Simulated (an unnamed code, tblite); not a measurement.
# The cluster Cr₂O₂: spin-state energies by level, part 3 of 3

Aim: set other spin states of the cluster Cr₂O₂ against its singlet, on many levels of theory.

unnamed code, Gaussian basis; as each input shows. Earlier steps stand in the parts before.

### Step 27. Quintet, revPBE-D4/def2-TZVP

The input, in.yaml:

```yaml
crystal:
  periodic: [false, false, false]
  atoms:
    - {symbol: Cr, position_ang: [0.221546, -0.750251, -0.760566]}
    - {symbol: Cr, position_ang: [-0.997732, 1.470190, 1.321859]}
    - {symbol: O, position_ang: [-0.973432, 0.239829, -0.026975]}
    - {symbol: O, position_ang: [1.749627, -0.959768, -0.534318]}
basis:
  gaussian: {orbitals: def2-TZVP, initial_orbitals: start.molden}
magnetization: {spin_polarized: true, initial_magnetization: 4}
hamiltonian: {xc: {name: revPBE}, dispersion: d4}
scf: {omitted_lower_state_checks: [starts]}
output: {orbitals: {seedname: orbitals}}
```

Command:

```console
> dft run in.yaml --threads 4 --pin off --events-out ev --progress --plain --max-ram 3916MiB
```

Output (excerpt; [...] marks lines left out):

```text
Functional definition: revPBE
  name "revPBE"
  cite "Zhang & Yang, Phys. Rev. Lett. 80, 890 (1998) doi:10.1103/PhysRevLett.80.890"
  cite "Perdew, Burke & Ernzerhof, Phys. Rev. Lett. 77, 3865 (1996) doi:10.1103/PhysRevLett.77.3865"
[...]
1160 factors; their error is unknown
[...]
mean field -60933.17986626 eV, -2239.2530580923 hartree, gradient 8.4e-6 eV, S^2 7.868378; 0 other end points of the search recorded, 0 dependent functions left out
reference -60933.17993214 eV, -2239.2530605132 hartree; 34, 30 occupied and 118, 122 virtual orbitals, 1160 factors
Total energy: -60933.51598711 eV, -2239.2654103059 hartree
Checks for a lower state left out: starts
```

It took 5.5 s on 4 threads of Arm Neoverse V2, shared host.

Report: HOMO -4.03 eV, LUMO -3.34 eV (over both spins); ⟨S²⟩ 7.868 (pure: 6.00). Doubts: spin contamination.

### Step 28. Quintet, BHLYP-D4/def2-TZVP

Edit in.yaml of step 27 so:

```diff
@@ -10,3 +10,3 @@
 magnetization: {spin_polarized: true, initial_magnetization: 4}
-hamiltonian: {xc: {name: revPBE}, dispersion: d4}
+hamiltonian: {xc: {name: BHLYP}, dispersion: d4}
 scf: {omitted_lower_state_checks: [starts]}
```

Launched as before.

Output (excerpt; [...] marks lines left out):

```text
Functional definition: BHLYP
  name "BHLYP"
  cite "Becke, J. Chem. Phys. 98, 1372 (1993) doi:10.1063/1.464304"
  cite "Becke, Phys. Rev. A 38, 3098 (1988) doi:10.1103/PhysRevA.38.3098"
  cite "Lee, Yang & Parr, Phys. Rev. B 37, 785 (1988) doi:10.1103/PhysRevB.37.785"
[...]
1454 factors; their error is unknown
[...]
mean field -60934.00539133 eV, -2239.2833955792 hartree, gradient 4.7e-6 eV, S^2 7.981744; 0 other end points of the search recorded, 0 dependent functions left out
reference -60934.00555383 eV, -2239.2834015509 hartree; 34, 30 occupied and 118, 122 virtual orbitals, 1454 factors
Total energy: -60934.21790646 eV, -2239.2912053661 hartree
Checks for a lower state left out: starts
```

Run time: 11 s. Hardware: 4 threads of Arm Neoverse V2, shared host; peak memory 0.83 GiB.

Report: HOMO -6.40 eV, LUMO -1.76 eV (over both spins); ⟨S²⟩ 7.982 (pure: 6.00). Doubts: spin contamination.

### Step 29. Quintet, LDA/def2-TZVP

Edit in.yaml of step 28 so:

```diff
@@ -10,3 +10,3 @@
 magnetization: {spin_polarized: true, initial_magnetization: 4}
-hamiltonian: {xc: {name: BHLYP}, dispersion: d4}
+hamiltonian: {xc: lda}
 scf: {omitted_lower_state_checks: [starts]}
```

Launched as before.

Output (excerpt; [...] marks lines left out):

```text
Functional definition: SPW92
  name "SPW92"
  cite "Dirac, Proc. Camb. Phil. Soc. 26, 376 (1930) doi:10.1017/S0305004100016108"
  cite "Slater, Phys. Rev. 81, 385 (1951) doi:10.1103/PhysRev.81.385"
  cite "Perdew & Wang, Phys. Rev. B 45, 13244 (1992) doi:10.1103/PhysRevB.45.13244"
[...]
1160 factors; their error is unknown
[...]
mean field -60788.80867179 eV, -2233.9475145539 hartree, gradient 6.0e-6 eV, S^2 7.922820; 0 other end points of the search recorded, 0 dependent functions left out
reference -60788.80871775 eV, -2233.9475162430 hartree; 34, 30 occupied and 118, 122 virtual orbitals, 1160 factors
Total energy: -60788.80871775 eV, -2233.9475162430 hartree
Checks for a lower state left out: starts
```

It took 3 s on 4 threads of Arm Neoverse V2, shared host.

From the report: HOMO -4.04 eV, LUMO -4.07 eV (over both spins; with the spin held, an empty level of the minority spin lies below the top filled one); ⟨S²⟩ 7.923 (pure: 6.00). Doubts: spin contamination.

### Step 30. Quintet, HF/STO-3G

Edit in.yaml of step 29 so:

```diff
@@ -8,5 +8,5 @@
 basis:
-  gaussian: {orbitals: def2-TZVP, initial_orbitals: start.molden}
+  gaussian: {orbitals: STO-3G}
 magnetization: {spin_polarized: true, initial_magnetization: 4}
-hamiltonian: {xc: lda}
+hamiltonian: {xc: hf}
 scf: {omitted_lower_state_checks: [starts]}
```

The command is unchanged.

Output (excerpt; [...] marks lines left out):

```text
Functional definition: HF
  name "HF"
  cite "Fock, Z. Phys. 61, 126 (1930) doi:10.1007/BF01340294"
  parent pbe
[...]
639 factors; integrals over basis functions are off by at most 7.7e-4 eV
[...]
mean field -60204.76075369 eV, -2212.4841494457 hartree, gradient 3.4e-6 eV, S^2 7.203101; 0 other end points of the search recorded, 0 dependent functions left out
reference -60204.76075369 eV, -2212.4841494457 hartree; 34, 30 occupied and 12, 16 virtual orbitals, 639 factors
Total energy: -60204.76075369 eV, -2212.4841494457 hartree
Checks for a lower state left out: starts
```

It took 1.2 s on 4 threads of Arm Neoverse V2, shared host.

HOMO -4.11 eV, LUMO 6.61 eV (over both spins); ⟨S²⟩ 7.203 (pure: 6.00). Doubts: spin contamination.

### Step 31. Quintet, MP2/def2-TZVP

Edit in.yaml of step 30 so:

```diff
@@ -8,5 +8,5 @@
 basis:
-  gaussian: {orbitals: STO-3G}
+  gaussian: {orbitals: def2-TZVP, initial_orbitals: start.molden}
 magnetization: {spin_polarized: true, initial_magnetization: 4}
-hamiltonian: {xc: hf}
+correlation: {method: mp2}
 scf: {omitted_lower_state_checks: [starts]}
```

The command is unchanged.

Output (excerpt; [...] marks lines left out):

```text
Functional definition: HF
  name "HF"
  cite "Fock, Z. Phys. 61, 126 (1930) doi:10.1007/BF01340294"
  parent pbe
[...]
1261 factors; integrals over basis functions are off by at most 6.0e-4 eV
[...]
mean field -60854.82214153 eV, -2236.3734648214 hartree, gradient 2.1e-6 eV, S^2 8.041757; 0 other end points of the search recorded, 0 dependent functions left out
12 core orbitals not correlated: weight in the atoms' cores, before any rotation towards them, 1.000 or more for the frozen orbitals, at most 0.000 for the correlated occupied ones
reference -60854.82214153 eV, -2236.3734648214 hartree; 22, 18 occupied and 118, 122 virtual orbitals, 1261 factors
second order -33.97043060 eV of doubles, -0.00000000 eV of singles
Total energy: -60888.79257213 eV, -2237.6218551198 hartree
Checks for a lower state left out: starts
```

It took 6 s on 4 threads of Arm Neoverse V2, shared host.

From the report: Hartree-Fock HOMO -7.37 eV, LUMO 0.48 eV (over both spins); ⟨S²⟩ 8.042 (pure: 6.00). Doubts: spin contamination.

### Step 32. Quintet, RPA/def2-TZVP

Edit in.yaml of step 31 so:

```diff
@@ -10,4 +10,4 @@
 magnetization: {spin_polarized: true, initial_magnetization: 4}
-correlation: {method: mp2}
+hamiltonian: {xc: pbe}
+correlation: {method: rpa}
 scf: {omitted_lower_state_checks: [starts]}
-output: {orbitals: {seedname: orbitals}}
```

Same command.

Output (excerpt; [...] marks lines left out):

```text
Functional definition: PBE
  name "PBE"
  cite "Perdew, Burke & Ernzerhof, Phys. Rev. Lett. 77, 3865 (1996) doi:10.1103/PhysRevLett.77.3865"
  parent pbe
[...]
1261 factors; integrals over basis functions are off by at most 6.0e-4 eV
[...]
mean field -60923.29255965 eV, -2238.8897062762 hartree, gradient 2.0e-6 eV, S^2 7.861856; 0 other end points of the search recorded, 0 dependent functions left out
12 core orbitals not correlated: weight in the atoms' cores, before any rotation towards them, 1.000 or more for the frozen orbitals, at most 0.000 for the correlated occupied ones
reference -60849.78145770 eV, -2236.1882231072 hartree; 22, 18 occupied and 118, 122 virtual orbitals, 1261 factors
Total energy: -60903.09085336 eV, -2238.1473072634 hartree
Checks for a lower state left out: starts
```

It took 5.5 s on 4 threads of Arm Neoverse V2, shared host.

From the report: ⟨S²⟩ 7.862 (pure: 6.00). Doubts: spin contamination.

### Step 33. Fields of the quintet

The fields below are evaluated on a grid from the run's orbitals.

Frontier orbitals at PBE0-D4/def2-TZVP (alpha spin), with the share of their density that lies nearest to each atom:

```tsv
orbital	energy (eV)	lies on
HOMO-1	-6.31	Cr1, Cr2 about 38 % each; O3 16 %; O4 8 %
HOMO	-5.86	Cr2 92 %
LUMO	-2.38	Cr2 80 %; Cr1 10 %
```

ELF in a plane through or near 4 of the atoms.

Values, 10 rows by 14 columns:
```
0.00 0.00 0.00 0.00 0.00 0.00 0.00 0.00 0.01 0.03 0.03 0.00 0.00 0.00
0.00 0.00 0.00 0.04 0.09 0.03 0.00 0.01 0.20 0.31 0.21 0.03 0.00 0.00
0.00 0.00 0.09 0.34 0.53 0.27 0.02 0.03 0.22 0.22 0.12 0.01 0.00 0.00
0.00 0.01 0.30 0.79 0.88 0.71 0.12 0.07 0.10 0.29 0.66 0.03 0.01 0.02
0.00 0.02 0.36 0.79 0.50 0.62 0.10 0.32 0.23 0.53 0.59 0.38 0.14 0.12
0.00 0.02 0.29 0.68 0.61 0.69 0.65 0.68 0.78 0.29 0.50 0.18 0.30 0.15
0.00 0.00 0.11 0.18 0.05 0.79 0.75 0.74 0.64 0.75 0.08 0.15 0.25 0.04
0.00 0.00 0.03 0.10 0.10 0.23 0.10 0.58 0.77 0.56 0.08 0.06 0.06 0.00
0.00 0.00 0.01 0.11 0.32 0.21 0.05 0.17 0.26 0.12 0.01 0.00 0.00 0.00
0.00 0.00 0.00 0.01 0.08 0.11 0.02 0.01 0.01 0.00 0.00 0.00 0.00 0.00
```
The map spans 9.5 Å across and 6.5 Å up, centred on the molecule. Atoms in the plane (x, y in Å): Cr1 (-0.9, -0.5), Cr2 (2.1, 0.6), O3 (0.8, -0.6), O4 (-2.0, 0.6).

On the surface of density 0.002 e/bohr³ the electrostatic potential runs from -1.90 V near O4 to 4.91 V near Cr2.

The spin density lies nearest to Cr2 71 %; Cr1 24 % (beta excess).

### Step 34. Quintet less singlet

The singlet's energies are those of its earlier runs, whose logs aren't repeated here.

```tsv
level	quintet less singlet (kcal/mol)	time
GFN1-xTB	-104.5	-
GFN2-xTB	-88.4	-
HF/STO-3G†	-248.8	1.8 s
HF/def2-TZVP†	-274.0	
LDA/def2-TZVP†	+8.6	3.8 s
PBE-D4/def2-TZVP†	-17.4	7.1 s
revPBE-D4/def2-TZVP†	-24.5	6.9 s
r2SCAN-D4/def2-TZVP†	-55.0	17 s
r2SCANh-D4/def2-TZVP†	-81.2	20 s
PBE0-D4/def2-TZVP†	-92.1	11 s
BHLYP-D4/def2-TZVP†	-155.3	18 s
CAM-B3LYP-D4/def2-TZVP†	-95.7	15 s
RPA/def2-TZVP†	-30.6	12 s
MP2/def2-TZVP†	-100.0	18 s
```

Times add the two runs. † marks a level with a doubtful state (flagged, unstable, out of aufbau order, or strongly spin-contaminated); such levels are left out of the summary. Tight binding without a spin term can't rank spin states.

### Step 35. Broken-symmetry singlet at the fixed geometry, first pass, PBE0-D4/def2-SVP

The input, in.yaml:

```yaml
crystal:
  periodic: [false, false, false]
  atoms:
    - {symbol: Cr, position_ang: [0.264771, -0.105702, -0.552416]}
    - {symbol: Cr, position_ang: [-0.348671, 0.976545, 0.714954]}
    - {symbol: O, position_ang: [-1.530576, -0.040143, 0.051877]}
    - {symbol: O, position_ang: [1.614486, -0.830700, -0.214415]}
basis:
  gaussian: {orbitals: def2-SVP}
magnetization: {spin_polarized: true, initial_magnetization: 0}
hamiltonian: {xc: pbe0, dispersion: d4}
output: {orbitals: {seedname: orbitals}}
```

Launched as before.

Output (excerpt; [...] marks lines left out):

```text
Functional definition: PBE0
  name "PBE0"
  cite "Adamo & Barone, J. Chem. Phys. 110, 6158 (1999) doi:10.1063/1.478522"
  cite "Perdew, Burke & Ernzerhof, Phys. Rev. Lett. 77, 3865 (1996) doi:10.1103/PhysRevLett.77.3865"
  parent pbe
[...]
966 factors; integrals over basis functions are off by at most 6.2e-4 eV
[...]
mean field -60907.00444861 eV, -2238.2911292361 hartree, gradient 5.6e-6 eV, S^2 1.999924; 18 other end points of the search recorded, 0 dependent functions left out
reference -60907.00450399 eV, -2238.2911312710 hartree; 32, 32 occupied and 58, 58 virtual orbitals, 966 factors
Total energy: -60907.11319871 eV, -2238.2951257286 hartree
```

It took 18 s on 4 threads of Arm Neoverse V2, shared host.

HOMO -5.95 eV, LUMO -3.28 eV (over both spins); ⟨S²⟩ 2.000 (pure: 0.00); the next solution that the search met lies 1.084 eV higher. Doubts: broken-symmetry state.

### Step 36. Broken-symmetry singlet at the fixed geometry, PBE0-D4/def2-TZVP

Edit in.yaml of step 35 so:

```diff
@@ -8,3 +8,3 @@
 basis:
-  gaussian: {orbitals: def2-SVP}
+  gaussian: {orbitals: def2-TZVP, initial_orbitals: start.molden}
 magnetization: {spin_polarized: true, initial_magnetization: 0}
```

Launched as before.

Output (excerpt; [...] marks lines left out):

```text
Functional definition: PBE0
  name "PBE0"
  cite "Adamo & Barone, J. Chem. Phys. 110, 6158 (1999) doi:10.1063/1.478522"
  cite "Perdew, Burke & Ernzerhof, Phys. Rev. Lett. 77, 3865 (1996) doi:10.1103/PhysRevLett.77.3865"
  parent pbe
[...]
1280 factors; their error is unknown
[...]
mean field -60919.94686281 eV, -2238.7667541853 hartree, gradient 5.7e-6 eV, S^2 1.946911; 16 other end points of the search recorded, 0 dependent functions left out
reference -60919.94690278 eV, -2238.7667556542 hartree; 32, 32 occupied and 120, 120 virtual orbitals, 1280 factors
Total energy: -60920.05559751 eV, -2238.7707501118 hartree
```

Wall time 33 s (4 threads of Arm Neoverse V2, shared host); peak memory 0.8 GiB.

From the report: HOMO -6.16 eV, LUMO -3.40 eV (over both spins); ⟨S²⟩ 1.947 (pure: 0.00). Doubts: broken-symmetry state.

### Step 37. Broken-symmetry singlet at the fixed geometry, PBE-D4/def2-TZVP

Edit in.yaml of step 36 so:

```diff
@@ -10,3 +10,4 @@
 magnetization: {spin_polarized: true, initial_magnetization: 0}
-hamiltonian: {xc: pbe0, dispersion: d4}
+hamiltonian: {xc: pbe, dispersion: d4}
+scf: {omitted_lower_state_checks: [starts]}
 output: {orbitals: {seedname: orbitals}}
```

The command is unchanged.

Output (excerpt; [...] marks lines left out):

```text
Functional definition: PBE
  name "PBE"
  cite "Perdew, Burke & Ernzerhof, Phys. Rev. Lett. 77, 3865 (1996) doi:10.1103/PhysRevLett.77.3865"
  parent pbe
[...]
1160 factors; their error is unknown
[...]
mean field -60922.55859624 eV, -2238.8627336184 hartree, gradient 6.8e-6 eV, S^2 0.284293; 0 other end points of the search recorded, 0 dependent functions left out
reference -60922.55864641 eV, -2238.8627354622 hartree; 32, 32 occupied and 120, 120 virtual orbitals, 1160 factors
Total energy: -60922.68856528 eV, -2238.8675098925 hartree
Checks for a lower state left out: starts
```

Run time: 5.5 s. Hardware: 4 threads of Arm Neoverse V2, shared host.

HOMO -5.16 eV, LUMO -4.51 eV (over both spins); ⟨S²⟩ 0.284 (pure: 0.00). Doubts: broken-symmetry state.

### Step 38. Broken-symmetry singlet at the fixed geometry, r2SCAN-D4/def2-TZVP

Edit in.yaml of step 37 so:

```diff
@@ -10,3 +10,3 @@
 magnetization: {spin_polarized: true, initial_magnetization: 0}
-hamiltonian: {xc: pbe, dispersion: d4}
+hamiltonian: {xc: r2scan, dispersion: d4}
 scf: {omitted_lower_state_checks: [starts]}
```

Same command.

Output (excerpt; [...] marks lines left out):

```text
Functional definition: r2SCAN
  name "r2SCAN"
  cite "Furness, Kaplan, Ning, Perdew & Sun, J. Phys. Chem. Lett. 11, 8208 (2020) doi:10.1021/acs.jpclett.0c02405"
  cite "Furness, Kaplan, Ning, Perdew & Sun, J. Phys. Chem. Lett. 11, 9248 (2020) doi:10.1021/acs.jpclett.0c03077"
  parent r2scan
[...]
1160 factors; their error is unknown
[...]
mean field -60934.47229814 eV, -2239.3005540878 hartree, gradient 8.6e-6 eV, S^2 1.172946; 0 other end points of the search recorded, 0 dependent functions left out
reference -60934.47232543 eV, -2239.3005550909 hartree; 32, 32 occupied and 120, 120 virtual orbitals, 1160 factors
Total energy: -60934.49796562 eV, -2239.3014973505 hartree
Checks for a lower state left out: starts
```

Run time: 17 s. Hardware: 4 threads of Arm Neoverse V2, shared host.

Report: HOMO -5.22 eV, LUMO -4.52 eV (over both spins); ⟨S²⟩ 1.173 (pure: 0.00). Doubts: broken-symmetry state.

### Step 39. Broken-symmetry singlet less singlet

The singlet's energies are those of its earlier runs, whose logs aren't repeated here.

```tsv
level	broken-symmetry singlet less singlet (kcal/mol)	time
PBE-D4/def2-TZVP	-0.3	7.1 s
r2SCAN-D4/def2-TZVP	-7.5	19 s
PBE0-D4/def2-TZVP	-23.9	35 s
```

Times add the two runs; a level without a time comes out of a correlated run.

### Step 40. Results

What follows sums up all 3 parts.

| quantity | value |
| --- | --- |
| triplet less singlet | no functional free of doubt |
| quintet less singlet | no functional free of doubt |
| broken-symmetry singlet | ⟨S²⟩ up to 1.95, lowering up to 23.9 kcal/mol |

**Reading.** At every functional the triplet or the singlet is doubtful (⟨S²⟩ up to 5.12 against 2.00: these determinants mix in higher spin), so no splitting is quoted. At every functional the quintet or the singlet is doubtful (⟨S²⟩ up to 7.98 against 6.00: these determinants mix in higher spin), so no splitting is quoted. Letting the spins differ lowers the singlet by up to 23.9 kcal/mol (⟨S²⟩ 1.95): the closed shell isn't stable on every level. These are electronic energies, without zero-point motion, entropy or surroundings.
